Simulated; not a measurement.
Antifluorite Mg2Sn

Computed with PBE0 (PAW).

Run with plane-wave cutoff 500 eV, 6×6×6 k mesh, Fermi–Dirac smearing 0.1 eV, scalar-relativistic PAW data made under PBE.

Cell: relaxed with PBEsol: a = b = c = 6.746 Å, α = β = γ = 90.00°.

```json
{
 "band_gap": "0.77 eV (on the SCF k mesh)"
}
```

Measured, for comparison: band gap 0.36 eV (temperature not stated, no zero-point or thermal correction, indirect, Γ–X; as tabulated in Ryu et al. (2019), arXiv:1905.06140).

Note: Mg2Sn is a narrow-gap semiconductor, and a hybrid's gap can depend on the k mesh, which wasn't varied here; cell and atoms aren't relaxed at this level (pressure 0.3 GPa).

Spin–orbit coupling is not included.

Computed values are for the static lattice.

Cost on a shared machine: roughly 70 core-seconds.
